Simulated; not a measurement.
# C2F (quartet): PBE, BLYP, r2SCAN, B97M-V, PBE0, B3LYP over vertical spin and charge gaps, def2-QZVPP

Aim: run C2F (quartet) with these functionals over vertical spin and charge gaps, and hold them against the top wave-function level at the same points.

Computed with an electronic-structure code, Gaussian basis. Level: def2-QZVPP, all electrons in the functionals.

The runs, in order: PBE, BLYP, r2SCAN, B97M-V, PBE0, B3LYP, at charge 0, quartet; charge 0, doublet; charge 0, sextet; charge 1, triplet; charge 1, quintet.

### Step 1. The geometry

The geometry is a PBE0/def2-TZVP stationary point (not a proven minimum).

3 atoms, charge 0, spin multiplicity 4.

Atoms are counted from 1 here; the program's logs count them from 0.

Bond lengths: C1–C2 1.444 Å, C2–F3 1.292 Å. Angles: C1–C2–F3 117.8°.

No dispersion term is added; B97M-V holds VV10 nonlocal correlation. B3LYP takes the VWN-RPA correlation.

The geometry shown and the zero of energy belong to the point charge 0, quartet. The yardstick, UCCSD(T), and other wave-function levels (R restricted, U unrestricted, valence and pair active spaces) come from earlier runs.

### Step 2. PBE, charge 0, quartet

File in.yaml:

```yaml
crystal:
  periodic: [false, false, false]
  atoms:
    - {symbol: C, position_ang: [0.000000, -0.230648, 1.382426]}
    - {symbol: C, position_ang: [0.000000, 0.503978, 0.138719]}
    - {symbol: F, position_ang: [0.000000, -0.172798, -0.961661]}
basis:
  gaussian: {orbitals: "def2-QZVPP.json"}
magnetization: {spin_polarized: true, initial_magnetization: 3}
hamiltonian: {xc: {name: PBE}}
output: {orbitals: {seedname: orbitals}}
```

On the command line:

```console
$ dft run in.yaml --threads 1 --pin off --events-out ev --progress --plain --max-ram 2393MiB
```

Standard output, cut to the lines that bear on the results:

```text
Functional definition: PBE
  name "PBE"
  cite "Perdew, Burke & Ernzerhof, Phys. Rev. Lett. 77, 3865 (1996) doi:10.1103/PhysRevLett.77.3865"
  parent pbe
[...]
521 factors; their error is unknown
[...]
mean field -4779.49723063 eV, -175.6432835661 hartree, gradient 5.0e-5 eV, S^2 3.753990; 4 other end points of the search recorded, 0 dependent functions left out
reference -4779.49726507 eV, -175.6432848318 hartree; 12, 9 occupied and 159, 162 virtual orbitals, 521 factors
Total energy: -4779.49726507 eV, -175.6432848318 hartree
```

It took 8 s on 1 thread of Arm Neoverse V1, shared host.

From the report: ⟨S²⟩ of the determinant 3.754 (pure quartet: 3.75).

### Step 3. PBE, charge 0, doublet

Edit in.yaml of step 2 so:

```diff
@@ -8,3 +8,3 @@
   gaussian: {orbitals: "def2-QZVPP.json"}
-magnetization: {spin_polarized: true, initial_magnetization: 3}
+magnetization: {spin_polarized: true, initial_magnetization: 1}
 hamiltonian: {xc: {name: PBE}}
```

Same command.

Standard output, cut to the lines that bear on the results:

```text
Functional definition: PBE
  name "PBE"
  cite "Perdew, Burke & Ernzerhof, Phys. Rev. Lett. 77, 3865 (1996) doi:10.1103/PhysRevLett.77.3865"
  parent pbe
[...]
521 factors; their error is unknown
[...]
mean field -4780.65459220 eV, -175.6858158192 hartree, gradient 6.0e-6 eV, S^2 0.794468; 8 other end points of the search recorded, 0 dependent functions left out
reference -4780.65462421 eV, -175.6858169957 hartree; 11, 10 occupied and 160, 161 virtual orbitals, 521 factors
Total energy: -4780.65462421 eV, -175.6858169957 hartree
```

It took 15 s on 1 thread of Arm Neoverse V1, shared host; peak memory 0.25 GiB.

From the report: ⟨S²⟩ of the determinant 0.794 (pure doublet: 0.75).

From charge 0, quartet: -111.7 kJ/mol.

### Step 4. PBE, charge 0, sextet

Edit in.yaml of step 3 so:

```diff
@@ -8,3 +8,3 @@
   gaussian: {orbitals: "def2-QZVPP.json"}
-magnetization: {spin_polarized: true, initial_magnetization: 1}
+magnetization: {spin_polarized: true, initial_magnetization: 5}
 hamiltonian: {xc: {name: PBE}}
```

The command is unchanged.

Standard output, cut to the lines that bear on the results:

```text
Functional definition: PBE
  name "PBE"
  cite "Perdew, Burke & Ernzerhof, Phys. Rev. Lett. 77, 3865 (1996) doi:10.1103/PhysRevLett.77.3865"
  parent pbe
[...]
521 factors; their error is unknown
[...]
mean field -4775.44800072 eV, -175.4944771116 hartree, gradient 1.7e-5 eV, S^2 8.753346; 0 other end points of the search recorded, 0 dependent functions left out
reference -4775.44803819 eV, -175.4944784887 hartree; 13, 8 occupied and 158, 163 virtual orbitals, 521 factors
Total energy: -4775.44803819 eV, -175.4944784887 hartree
```

Wall time 3.2 s (1 thread of Arm Neoverse V1, shared host).

From the report: ⟨S²⟩ of the determinant 8.753 (pure sextet: 8.75).

From charge 0, quartet: +390.7 kJ/mol.

### Step 5. PBE, charge 1, triplet

Edit in.yaml of step 4 so:

```diff
@@ -8,3 +8,4 @@
   gaussian: {orbitals: "def2-QZVPP.json"}
-magnetization: {spin_polarized: true, initial_magnetization: 5}
+total_charge: 1
+magnetization: {spin_polarized: true, initial_magnetization: 2}
 hamiltonian: {xc: {name: PBE}}
```

Same command.

Standard output, cut to the lines that bear on the results:

```text
Functional definition: PBE
  name "PBE"
  cite "Perdew, Burke & Ernzerhof, Phys. Rev. Lett. 77, 3865 (1996) doi:10.1103/PhysRevLett.77.3865"
  parent pbe
[...]
521 factors; their error is unknown
[...]
mean field -4770.00482240 eV, -175.2944439979 hartree, gradient 3.6e-5 eV, S^2 2.061446; 0 other end points of the search recorded, 0 dependent functions left out
reference -4770.00485250 eV, -175.2944451039 hartree; 11, 9 occupied and 160, 162 virtual orbitals, 521 factors
Total energy: -4770.00485250 eV, -175.2944451039 hartree
```

It took 3.5 s on 1 thread of Arm Neoverse V1, shared host.

From the report: ⟨S²⟩ of the determinant 2.061 (pure triplet: 2.00).

From charge 0, quartet: +915.9 kJ/mol.

### Step 6. PBE, charge 1, quintet

Edit in.yaml of step 5 so:

```diff
@@ -9,3 +9,3 @@
 total_charge: 1
-magnetization: {spin_polarized: true, initial_magnetization: 2}
+magnetization: {spin_polarized: true, initial_magnetization: 4}
 hamiltonian: {xc: {name: PBE}}
```

The command is unchanged.

Standard output, cut to the lines that bear on the results:

```text
Functional definition: PBE
  name "PBE"
  cite "Perdew, Burke & Ernzerhof, Phys. Rev. Lett. 77, 3865 (1996) doi:10.1103/PhysRevLett.77.3865"
  parent pbe
[...]
521 factors; their error is unknown
[...]
mean field -4767.99872928 eV, -175.2207214354 hartree, gradient 4.0e-5 eV, S^2 6.002610; 0 other end points of the search recorded, 0 dependent functions left out
reference -4767.99876556 eV, -175.2207227688 hartree; 12, 8 occupied and 159, 163 virtual orbitals, 521 factors
Total energy: -4767.99876556 eV, -175.2207227688 hartree
```

It took 3.2 s on 1 thread of Arm Neoverse V1, shared host.

From the report: ⟨S²⟩ of the determinant 6.003 (pure quintet: 6.00).

From charge 0, quartet: +1109.4 kJ/mol.

### Step 7. BLYP, charge 0, quartet

Edit in.yaml of step 6 so:

```diff
@@ -8,5 +8,3 @@
   gaussian: {orbitals: "def2-QZVPP.json"}
-total_charge: 1
-magnetization: {spin_polarized: true, initial_magnetization: 4}
-hamiltonian: {xc: {name: PBE}}
-output: {orbitals: {seedname: orbitals}}
+magnetization: {spin_polarized: true, initial_magnetization: 3}
+hamiltonian: {xc: {name: BLYP}}
```

Launched as before.

Standard output, cut to the lines that bear on the results:

```text
Functional definition: BLYP
  name "BLYP"
  cite "Becke, Phys. Rev. A 38, 3098 (1988) doi:10.1103/PhysRevA.38.3098"
  cite "Lee, Yang & Parr, Phys. Rev. B 37, 785 (1988) doi:10.1103/PhysRevB.37.785"
[...]
521 factors; their error is unknown
[...]
mean field -4784.08977306 eV, -175.8120563875 hartree, gradient 4.5e-5 eV, S^2 3.754290; 4 other end points of the search recorded, 0 dependent functions left out
reference -4784.09002622 eV, -175.8120656908 hartree; 12, 9 occupied and 159, 162 virtual orbitals, 521 factors
Total energy: -4784.09002622 eV, -175.8120656908 hartree
```

Run time: 8 s. Hardware: 1 thread of Arm Neoverse V1, shared host.

From the report: ⟨S²⟩ of the determinant 3.754 (pure quartet: 3.75).

### Step 8. BLYP, charge 0, doublet

Edit in.yaml of step 7 so:

```diff
@@ -8,3 +8,3 @@
   gaussian: {orbitals: "def2-QZVPP.json"}
-magnetization: {spin_polarized: true, initial_magnetization: 3}
+magnetization: {spin_polarized: true, initial_magnetization: 1}
 hamiltonian: {xc: {name: BLYP}}
```

Launched as before.

Standard output, cut to the lines that bear on the results:

```text
Functional definition: BLYP
  name "BLYP"
  cite "Becke, Phys. Rev. A 38, 3098 (1988) doi:10.1103/PhysRevA.38.3098"
  cite "Lee, Yang & Parr, Phys. Rev. B 37, 785 (1988) doi:10.1103/PhysRevB.37.785"
[...]
521 factors; their error is unknown
[...]
mean field -4785.31319774 eV, -175.8570164151 hartree, gradient 9.6e-6 eV, S^2 0.787208; 8 other end points of the search recorded, 0 dependent functions left out
reference -4785.31345058 eV, -175.8570257068 hartree; 11, 10 occupied and 160, 161 virtual orbitals, 521 factors
Total energy: -4785.31345058 eV, -175.8570257068 hartree
```

It took 17 s on 1 thread of Arm Neoverse V1, shared host; peak memory 0.28 GiB.

From the report: ⟨S²⟩ of the determinant 0.787 (pure doublet: 0.75).

From charge 0, quartet: -118.0 kJ/mol.

### Step 9. BLYP, charge 0, sextet

Edit in.yaml of step 8 so:

```diff
@@ -8,3 +8,3 @@
   gaussian: {orbitals: "def2-QZVPP.json"}
-magnetization: {spin_polarized: true, initial_magnetization: 1}
+magnetization: {spin_polarized: true, initial_magnetization: 5}
 hamiltonian: {xc: {name: BLYP}}
```

Same command.

Standard output, cut to the lines that bear on the results:

```text
Functional definition: BLYP
  name "BLYP"
  cite "Becke, Phys. Rev. A 38, 3098 (1988) doi:10.1103/PhysRevA.38.3098"
  cite "Lee, Yang & Parr, Phys. Rev. B 37, 785 (1988) doi:10.1103/PhysRevB.37.785"
[...]
521 factors; their error is unknown
[...]
mean field -4779.65261178 eV, -175.6489937181 hartree, gradient 1.7e-5 eV, S^2 8.753535; 0 other end points of the search recorded, 0 dependent functions left out
reference -4779.65287180 eV, -175.6490032736 hartree; 13, 8 occupied and 158, 163 virtual orbitals, 521 factors
Total energy: -4779.65287180 eV, -175.6490032736 hartree
```

Wall time 3.4 s (1 thread of Arm Neoverse V1, shared host).

From the report: ⟨S²⟩ of the determinant 8.754 (pure sextet: 8.75).

From charge 0, quartet: +428.1 kJ/mol.

### Step 10. BLYP, charge 1, triplet

Edit in.yaml of step 9 so:

```diff
@@ -8,3 +8,4 @@
   gaussian: {orbitals: "def2-QZVPP.json"}
-magnetization: {spin_polarized: true, initial_magnetization: 5}
+total_charge: 1
+magnetization: {spin_polarized: true, initial_magnetization: 2}
 hamiltonian: {xc: {name: BLYP}}
```

The command is unchanged.

Standard output, cut to the lines that bear on the results:

```text
Functional definition: BLYP
  name "BLYP"
  cite "Becke, Phys. Rev. A 38, 3098 (1988) doi:10.1103/PhysRevA.38.3098"
  cite "Lee, Yang & Parr, Phys. Rev. B 37, 785 (1988) doi:10.1103/PhysRevB.37.785"
[...]
521 factors; their error is unknown
[...]
mean field -4774.72592085 eV, -175.4679411659 hartree, gradient 1.3e-5 eV, S^2 2.052627; 0 other end points of the search recorded, 0 dependent functions left out
reference -4774.72616016 eV, -175.4679499604 hartree; 11, 9 occupied and 160, 162 virtual orbitals, 521 factors
Total energy: -4774.72616016 eV, -175.4679499604 hartree
```

It took 3.8 s on 1 thread of Arm Neoverse V1, shared host.

From the report: ⟨S²⟩ of the determinant 2.053 (pure triplet: 2.00).

From charge 0, quartet: +903.5 kJ/mol.

### Step 11. BLYP, charge 1, quintet

Edit in.yaml of step 10 so:

```diff
@@ -9,3 +9,3 @@
 total_charge: 1
-magnetization: {spin_polarized: true, initial_magnetization: 2}
+magnetization: {spin_polarized: true, initial_magnetization: 4}
 hamiltonian: {xc: {name: BLYP}}
```

Launched as before.

Standard output, cut to the lines that bear on the results:

```text
Functional definition: BLYP
  name "BLYP"
  cite "Becke, Phys. Rev. A 38, 3098 (1988) doi:10.1103/PhysRevA.38.3098"
  cite "Lee, Yang & Parr, Phys. Rev. B 37, 785 (1988) doi:10.1103/PhysRevB.37.785"
[...]
521 factors; their error is unknown
[...]
mean field -4772.43099415 eV, -175.3836041650 hartree, gradient 1.5e-5 eV, S^2 6.002490; 0 other end points of the search recorded, 0 dependent functions left out
reference -4772.43124445 eV, -175.3836133635 hartree; 12, 8 occupied and 159, 163 virtual orbitals, 521 factors
Total energy: -4772.43124445 eV, -175.3836133635 hartree
```

Run time: 3.4 s. Hardware: 1 thread of Arm Neoverse V1, shared host.

From the report: ⟨S²⟩ of the determinant 6.002 (pure quintet: 6.00).

From charge 0, quartet: +1124.9 kJ/mol.

### Step 12. r2SCAN, charge 0, quartet

Edit in.yaml of step 11 so:

```diff
@@ -8,4 +8,3 @@
   gaussian: {orbitals: "def2-QZVPP.json"}
-total_charge: 1
-magnetization: {spin_polarized: true, initial_magnetization: 4}
-hamiltonian: {xc: {name: BLYP}}
+magnetization: {spin_polarized: true, initial_magnetization: 3}
+hamiltonian: {xc: {name: r2SCAN}}
```

Launched as before.

Standard output, cut to the lines that bear on the results:

```text
Functional definition: r2SCAN
  name "r2SCAN"
  cite "Furness, Kaplan, Ning, Perdew & Sun, J. Phys. Chem. Lett. 11, 8208 (2020) doi:10.1021/acs.jpclett.0c02405"
  cite "Furness, Kaplan, Ning, Perdew & Sun, J. Phys. Chem. Lett. 11, 9248 (2020) doi:10.1021/acs.jpclett.0c03077"
  parent r2scan
[...]
521 factors; their error is unknown
[...]
mean field -4782.36519691 eV, -175.7486793831 hartree, gradient 2.7e-5 eV, S^2 3.758054; 1 other end points of the search recorded, 0 dependent functions left out
reference -4782.36520889 eV, -175.7486798233 hartree; 12, 9 occupied and 159, 162 virtual orbitals, 521 factors
Total energy: -4782.36520889 eV, -175.7486798233 hartree
```

Run time: 17 s. Hardware: 1 thread of Arm Neoverse V1, shared host; peak memory 0.28 GiB.

From the report: ⟨S²⟩ of the determinant 3.758 (pure quartet: 3.75).

### Step 13. r2SCAN, charge 0, doublet

Edit in.yaml of step 12 so:

```diff
@@ -8,3 +8,3 @@
   gaussian: {orbitals: "def2-QZVPP.json"}
-magnetization: {spin_polarized: true, initial_magnetization: 3}
+magnetization: {spin_polarized: true, initial_magnetization: 1}
 hamiltonian: {xc: {name: r2SCAN}}
```

Same command.

Standard output, cut to the lines that bear on the results:

```text
Functional definition: r2SCAN
  name "r2SCAN"
  cite "Furness, Kaplan, Ning, Perdew & Sun, J. Phys. Chem. Lett. 11, 8208 (2020) doi:10.1021/acs.jpclett.0c02405"
  cite "Furness, Kaplan, Ning, Perdew & Sun, J. Phys. Chem. Lett. 11, 9248 (2020) doi:10.1021/acs.jpclett.0c03077"
  parent r2scan
[...]
521 factors; their error is unknown
[...]
mean field -4783.32690531 eV, -175.7840215148 hartree, gradient 1.0e-5 eV, S^2 0.903807; 8 other end points of the search recorded, 0 dependent functions left out
reference -4783.32691690 eV, -175.7840219408 hartree; 11, 10 occupied and 160, 161 virtual orbitals, 521 factors
Total energy: -4783.32691690 eV, -175.7840219408 hartree
```

Run time: 34 s. Hardware: 1 thread of Arm Neoverse V1, shared host; peak memory 0.3 GiB.

From the report: ⟨S²⟩ of the determinant 0.904 (pure doublet: 0.75).

From charge 0, quartet: -92.8 kJ/mol.

### Step 14. r2SCAN, charge 0, sextet

Edit in.yaml of step 13 so:

```diff
@@ -8,3 +8,3 @@
   gaussian: {orbitals: "def2-QZVPP.json"}
-magnetization: {spin_polarized: true, initial_magnetization: 1}
+magnetization: {spin_polarized: true, initial_magnetization: 5}
 hamiltonian: {xc: {name: r2SCAN}}
```

The command is unchanged.

Standard output, cut to the lines that bear on the results:

```text
Functional definition: r2SCAN
  name "r2SCAN"
  cite "Furness, Kaplan, Ning, Perdew & Sun, J. Phys. Chem. Lett. 11, 8208 (2020) doi:10.1021/acs.jpclett.0c02405"
  cite "Furness, Kaplan, Ning, Perdew & Sun, J. Phys. Chem. Lett. 11, 9248 (2020) doi:10.1021/acs.jpclett.0c03077"
  parent r2scan
[...]
521 factors; their error is unknown
[...]
mean field -4778.92967428 eV, -175.6224262550 hartree, gradient 2.6e-5 eV, S^2 8.756156; 0 other end points of the search recorded, 0 dependent functions left out
reference -4778.92968746 eV, -175.6224267392 hartree; 13, 8 occupied and 158, 163 virtual orbitals, 521 factors
Total energy: -4778.92968746 eV, -175.6224267392 hartree
```

Run time: 7.5 s. Hardware: 1 thread of Arm Neoverse V1, shared host.

From the report: ⟨S²⟩ of the determinant 8.756 (pure sextet: 8.75).

From charge 0, quartet: +331.5 kJ/mol.

### Step 15. r2SCAN, charge 1, triplet

Edit in.yaml of step 14 so:

```diff
@@ -8,3 +8,4 @@
   gaussian: {orbitals: "def2-QZVPP.json"}
-magnetization: {spin_polarized: true, initial_magnetization: 5}
+total_charge: 1
+magnetization: {spin_polarized: true, initial_magnetization: 2}
 hamiltonian: {xc: {name: r2SCAN}}
```

The command is unchanged.

Standard output, cut to the lines that bear on the results:

```text
Functional definition: r2SCAN
  name "r2SCAN"
  cite "Furness, Kaplan, Ning, Perdew & Sun, J. Phys. Chem. Lett. 11, 8208 (2020) doi:10.1021/acs.jpclett.0c02405"
  cite "Furness, Kaplan, Ning, Perdew & Sun, J. Phys. Chem. Lett. 11, 9248 (2020) doi:10.1021/acs.jpclett.0c03077"
  parent r2scan
[...]
521 factors; their error is unknown
[...]
mean field -4772.74819263 eV, -175.3952609941 hartree, gradient 7.8e-5 eV, S^2 2.205702; 0 other end points of the search recorded, 0 dependent functions left out
reference -4772.74820194 eV, -175.3952613363 hartree; 11, 9 occupied and 160, 162 virtual orbitals, 521 factors
Total energy: -4772.74820194 eV, -175.3952613363 hartree
```

It took 8 s on 1 thread of Arm Neoverse V1, shared host.

From the report: ⟨S²⟩ of the determinant 2.206 (pure triplet: 2.00).

From charge 0, quartet: +927.9 kJ/mol.

### Step 16. r2SCAN, charge 1, quintet

Edit in.yaml of step 15 so:

```diff
@@ -9,3 +9,3 @@
 total_charge: 1
-magnetization: {spin_polarized: true, initial_magnetization: 2}
+magnetization: {spin_polarized: true, initial_magnetization: 4}
 hamiltonian: {xc: {name: r2SCAN}}
```

Same command.

Standard output, cut to the lines that bear on the results:

```text
Functional definition: r2SCAN
  name "r2SCAN"
  cite "Furness, Kaplan, Ning, Perdew & Sun, J. Phys. Chem. Lett. 11, 8208 (2020) doi:10.1021/acs.jpclett.0c02405"
  cite "Furness, Kaplan, Ning, Perdew & Sun, J. Phys. Chem. Lett. 11, 9248 (2020) doi:10.1021/acs.jpclett.0c03077"
  parent r2scan
[...]
521 factors; their error is unknown
[...]
mean field -4771.21556163 eV, -175.3389378439 hartree, gradient 4.2e-5 eV, S^2 6.004734; 0 other end points of the search recorded, 0 dependent functions left out
reference -4771.21557267 eV, -175.3389382497 hartree; 12, 8 occupied and 159, 163 virtual orbitals, 521 factors
Total energy: -4771.21557267 eV, -175.3389382497 hartree
```

Run time: 7 s. Hardware: 1 thread of Arm Neoverse V1, shared host.

From the report: ⟨S²⟩ of the determinant 6.005 (pure quintet: 6.00).

From charge 0, quartet: +1075.8 kJ/mol.

### Step 17. B97M-V, charge 0, quartet

Edit in.yaml of step 16 so:

```diff
@@ -8,4 +8,3 @@
   gaussian: {orbitals: "def2-QZVPP.json"}
-total_charge: 1
-magnetization: {spin_polarized: true, initial_magnetization: 4}
-hamiltonian: {xc: {name: r2SCAN}}
+magnetization: {spin_polarized: true, initial_magnetization: 3}
+hamiltonian: {xc: {name: B97M-V}}
```

Same command.

Standard output, cut to the lines that bear on the results:

```text
Functional definition: B97M-V
  name "B97M-V"
  cite "Mardirossian & Head-Gordon, J. Chem. Phys. 142, 074111 (2015) doi:10.1063/1.4907719"
  cite "Becke, J. Chem. Phys. 107, 8554 (1997) doi:10.1063/1.475007"
  cite "Vydrov & Van Voorhis, J. Chem. Phys. 133, 244103 (2010) doi:10.1063/1.3521275"
  # Of w^i u^j: cxij and so on, Table III.
[...]
  gx(w, u) = cx00 + cx01*u + cx02*u^2 + (cx10 + cx11*u)*w
[...]
  gos(w, u) = cos00 + cos01*u + cos03*u^3 + cos10*w + cos32*w^3*u^2
[...]
      + integral(e_c_pw_mod_opposite_spin*gos(b97_w_opposite, b97_u_opposite)) + vv10(b, c)
521 factors; their error is unknown
[...]
mean field -4783.69051433 eV, -175.7973838998 hartree, gradient 3.1e-5 eV, S^2 3.757839; 1 other end points of the search recorded, 0 dependent functions left out
reference -4783.69056297 eV, -175.7973856873 hartree; 12, 9 occupied and 159, 162 virtual orbitals, 521 factors
Total energy: -4783.69056297 eV, -175.7973856873 hartree
```

Run time: 15 s. Hardware: 1 thread of Arm Neoverse V1, shared host; peak memory 0.28 GiB.

From the report: ⟨S²⟩ of the determinant 3.758 (pure quartet: 3.75).

### Step 18. B97M-V, charge 0, doublet

Edit in.yaml of step 17 so:

```diff
@@ -8,3 +8,3 @@
   gaussian: {orbitals: "def2-QZVPP.json"}
-magnetization: {spin_polarized: true, initial_magnetization: 3}
+magnetization: {spin_polarized: true, initial_magnetization: 1}
 hamiltonian: {xc: {name: B97M-V}}
```

Launched as before.

Standard output, cut to the lines that bear on the results:

```text
Functional definition: B97M-V
  name "B97M-V"
  cite "Mardirossian & Head-Gordon, J. Chem. Phys. 142, 074111 (2015) doi:10.1063/1.4907719"
  cite "Becke, J. Chem. Phys. 107, 8554 (1997) doi:10.1063/1.475007"
  cite "Vydrov & Van Voorhis, J. Chem. Phys. 133, 244103 (2010) doi:10.1063/1.3521275"
  # Of w^i u^j: cxij and so on, Table III.
[...]
  gx(w, u) = cx00 + cx01*u + cx02*u^2 + (cx10 + cx11*u)*w
[...]
  gos(w, u) = cos00 + cos01*u + cos03*u^3 + cos10*w + cos32*w^3*u^2
[...]
      + integral(e_c_pw_mod_opposite_spin*gos(b97_w_opposite, b97_u_opposite)) + vv10(b, c)
521 factors; their error is unknown
[...]
mean field -4784.72727425 eV, -175.8354841240 hartree, gradient 3.0e-6 eV, S^2 0.817038; 5 other end points of the search recorded, 0 dependent functions left out
reference -4784.72731949 eV, -175.8354857867 hartree; 11, 10 occupied and 160, 161 virtual orbitals, 521 factors
Total energy: -4784.72731949 eV, -175.8354857867 hartree
```

Wall time 61 s (1 thread of Arm Neoverse V1, shared host); peak memory 0.35 GiB.

From the report: ⟨S²⟩ of the determinant 0.817 (pure doublet: 0.75).

From charge 0, quartet: -100.0 kJ/mol.

(Continued in part 2 of 2.)
